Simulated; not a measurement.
# SiHF+ (quartet): correlated methods under varied settings

Aim: run SiHF+ (quartet) at one geometry under a spread of methods and options, and see what each costs and gives.

Method: the settings change from run to run; program: unnamed code, Gaussian basis.

37 further runs of the same task are left out: 14 for a known fault of the program, 12 that didn't finish, 11 set aside as unsound or not needed.

**1. The system**

The geometry is a PBE0/def2-TZVP stationary point (not a proven minimum) of the parent state, kept for this charge and spin.

3 atoms, charge 1, spin multiplicity 4.

Atoms are counted from 1 here; the program's logs count them from 0.

Bond lengths: Si1–F2 1.606 Å, Si1–H3 1.493 Å. Angles: F2–Si1–H3 114.0°.

**2. CISD/cc-pVDZ**

Input file in.yaml:

```yaml
crystal:
  periodic: [false, false, false]
  atoms:
    - {symbol: Si, position_ang: [0.000000, -0.099697, 0.614355]}
    - {symbol: F, position_ang: [0.000000, 0.084478, -0.981128]}
    - {symbol: H, position_ang: [0.000000, 1.185681, 1.374490]}
basis:
  gaussian: {orbitals: cc-pVDZ}
total_charge: 1
magnetization: {spin_polarized: false, initial_magnetization: 3}
correlation: {active_space: {ras: {orbitals: [4, 3, 24], electrons: 11, max_holes: 2, max_particles: 2}, fixed_orbitals: true}}
scf: {lower_state_search: off}
```

On the command line:

```bash
> dft run in.yaml --threads 1 --pin off --events-out ev --progress --plain --max-ram 2393MiB
```

Standard output:

```text
Functional definition: HF
  name "HF"
  cite "Fock, Z. Phys. 61, 126 (1930) doi:10.1007/BF01340294"
  parent pbe
  exchange = exact_x
  correlation = 0
these checks for a lower state are left out or cut short: stability, starts, cluster_reference, orbital_swaps, neighbouring_geometries, increment
357 factors; integrals over basis functions are off by at most 1.0e-3 eV
mean field evaluation 1: about -10561.3578 eV, gradient 5.8e1 eV
mean field evaluation 2: about -10561.4299 eV, gradient 5.8e1 eV
mean field evaluation 4: about -10567.9393 eV, gradient 2.2e1 eV
mean field evaluation 8: about -10569.2956 eV, gradient 9.9e-1 eV
mean field evaluation 16: about -10569.3013 eV, gradient 5.4e-6 eV
mean field -10569.30129127 eV, -388.4146583246 hartree, gradient 5.4e-6 eV, S^2 3.750000; 0 other end points of the search recorded, 0 dependent functions left out
reference -10569.30129127 eV, -388.4146583246 hartree; 13, 10 occupied and 24, 27 virtual orbitals, 357 factors
state -10575.52267186 eV, -388.6432898440 hartree
Total energy: -10575.52267186 eV, -388.6432898440 hartree
Checks for a lower state left out: stability, starts, cluster_reference, orbital_swaps, neighbouring_geometries, increment
```

Wall time 2.6 s (1 thread of Arm Neoverse V2, shared host).

From the report: 62,067 determinants.

**3. CCSDT(Q)/B/cc-pVDZ**

Input file in.yaml:

```yaml
crystal:
  periodic: [false, false, false]
  atoms:
    - {symbol: Si, position_ang: [0.000000, -0.099697, 0.614355]}
    - {symbol: F, position_ang: [0.000000, 0.084478, -0.981128]}
    - {symbol: H, position_ang: [0.000000, 1.185681, 1.374490]}
basis:
  gaussian: {orbitals: cc-pVDZ, point_charges: [{charge: 0.50, position_ang: [4.648, -0.742, 0.536]}]}
total_charge: 1
magnetization: {spin_polarized: true, initial_magnetization: 3}
hamiltonian: {xc: {name: PBE}}
correlation: {method: ccsdt_q_b, electrons: outside_noble_gas}
```

Launched as before.

Standard output, shortened:

```text
Functional definition: PBE
  name "PBE"
  cite "Perdew, Burke & Ernzerhof, Phys. Rev. Lett. 77, 3865 (1996) doi:10.1103/PhysRevLett.77.3865"
  parent pbe
[...]
655 factors; integrals over basis functions are off by at most 1.6e-7 eV
[...]
mean field -10586.61751630 eV, -389.0510178571 hartree, gradient 1.1e-6 eV, S^2 3.753195; 4 other end points of the search recorded, 0 dependent functions left out
6 core orbitals not correlated: weight in the atoms' cores, before any rotation towards them, 1.000 or more for the frozen orbitals, at most 0.000 for the correlated occupied ones
reference -10566.85715877 eV, -388.3248381118 hartree; 7, 4 occupied and 24, 27 virtual orbitals, 655 factors
second order -7.12530320 eV of doubles, -0.51177343 eV of singles
cycle   1  -7.06965233 eV  change   -3.5e-1 eV  update   6.9e-2
[...]
cycle  30  -7.66119253 eV  change   -2.3e-7 eV  update   3.0e-7
perturbative correction -0.03144685 eV, -0.0011556503 hartree
WARN: these amplitudes may be one of several solutions (largest doubles amplitude 0.08, level shift 5.88 eV)
Total energy: -10574.54979815 eV, -388.6075373946 hartree
```

It took 26 s on 1 thread of Arm Neoverse V2, shared host; peak memory 0.36 GiB.

From the report: ⟨S²⟩ of the determinant 3.753 (pure quartet: 3.75); correlation -7.6926 eV; T1 0.039; largest double amplitude 0.08. The orbitals are Kohn-Sham ones, so correlation energy and T1 don't compare with those on Hartree-Fock orbitals. The report flags that the cluster equations may have other roots.

**4. NEVPT2(5,9)/cc-pVDZ**

Input file in.yaml:

```yaml
crystal:
  periodic: [false, false, false]
  atoms:
    - {symbol: Si, position_ang: [0.000000, -0.099697, 0.614355]}
    - {symbol: F, position_ang: [0.000000, 0.084478, -0.981128]}
    - {symbol: H, position_ang: [0.000000, 1.185681, 1.374490]}
basis:
  gaussian: {orbitals: cc-pVDZ}
total_charge: 1
magnetization: {spin_polarized: false, initial_magnetization: 3}
correlation: {method: sc_nevpt2, electrons: outside_noble_gas, active_space: {window: {electrons: 5, orbitals: 9}, states: [{multiplicity: 4, weights: [0.5, 0.5, 0.5]}]}}
output: {forces: true}
```

The command is unchanged.

Standard output, shortened:

```text
Functional definition: HF
  name "HF"
  cite "Fock, Z. Phys. 61, 126 (1930) doi:10.1007/BF01340294"
  parent pbe
[...]
655 factors; integrals over basis functions are off by at most 1.6e-7 eV
[...]
mean field -10569.30143721 eV, -388.4146636875 hartree, gradient 4.0e-6 eV, S^2 3.750000; 13 other end points of the search recorded, 0 dependent functions left out
reference -10569.30143721 eV, -388.4146636875 hartree; 13, 10 occupied and 24, 27 virtual orbitals, 655 factors
state -10569.74802859 eV, -388.4310756180 hartree
state -10569.64213062 eV, -388.4271839395 hartree
state -10566.35957236 eV, -388.3065521486 hartree
state -10569.74802859 eV, -388.4310756180 hartree; corrected -10574.17914022 eV, -388.5939159672 hartree
state -10569.64213062 eV, -388.4271839395 hartree; corrected -10574.06977843 eV, -388.5898969955 hartree
state -10566.35957236 eV, -388.3065521486 hartree; corrected -10570.90290195 eV, -388.4735164315 hartree
[...]
state -10568.66554202 eV, -388.3912949706 hartree; corrected -10574.45162413 eV, -388.6039295659 hartree
state -10566.36103209 eV, -388.3066057924 hartree; corrected -10571.64950028 eV, -388.5009534140 hartree
state -10569.83318579 eV, -388.4342050876 hartree; corrected -10575.43198578 eV, -388.6399571921 hartree
state -10568.66554202 eV, -388.3912949706 hartree; corrected -10574.45162413 eV, -388.6039295659 hartree
state -10566.36103209 eV, -388.3066057924 hartree; corrected -10571.64950028 eV, -388.5009534140 hartree
[...]
WARN: the results are in doubt because another end's mean lies 0.297 eV lower, and its corrected mean 0.794 eV higher
Total energy: -10573.84437006 eV, -388.5816133906 hartree
Atom 0 at     0.000000    -0.099697     0.614355 Å, force    -0.000000    -3.268652     6.416207 eV/Å
Atom 1 at     0.000000     0.084478    -0.981128 Å, force     0.000000     1.185408    -7.209841 eV/Å
Atom 2 at     0.000000     1.185681     1.374490 Å, force    -0.000000     2.083243     0.793634 eV/Å
Dipole moment:     0.000000     0.105926     0.430816 e Å
In doubt: another end's mean lies 0.297 eV lower, and its corrected mean 0.794 eV higher
```

Wall time 39 s (1 thread of Arm Neoverse V2, shared host).

From the report: 602 determinants; active occupations (of the averaged states) 1.64, 1.31, 0.98, 0.67, 0.34, 0.04, 0.01, 0.01, 0.00. Mind the lines of doubt at the end of the log.

**5. The runs in one table**

Where basis and cores are those of an earlier UCCSDT(Q)/cc-pVDZ run (-10576.0997 eV), and the state is the same kind, the miss against it is given. † marks a result that the program doubts.

```csv
level,correlated,functions,energy (eV),from UCCSDT(Q) (meV),time
CISD/cc-pVDZ,outside noble gas,37,-10575.5227,577.0,2.6 s
"CCSDT(Q)/B/cc-pVDZ (beside a point charge, on PBE orbitals) †",outside noble gas,37,-10574.5498,,26 s
"NEVPT2(5,9)/cc-pVDZ (mean of several states) †",outside noble gas,37,-10573.8444,,39 s
```

**6. What came out**

| quantity | value |
| --- | --- |
| runs | 3 |
| quickest | CISD/cc-pVDZ, 2.6 s |
| slowest | NEVPT2(5,9)/cc-pVDZ (mean of several states) †, 39 s |

In words: Total energies in different bases, with other cores or another treatment of relativity can't be set against each other. NEVPT2(5,9)/cc-pVDZ (mean of several states) † took 15 times as long as CISD/cc-pVDZ; the jobs differ in more than the method.
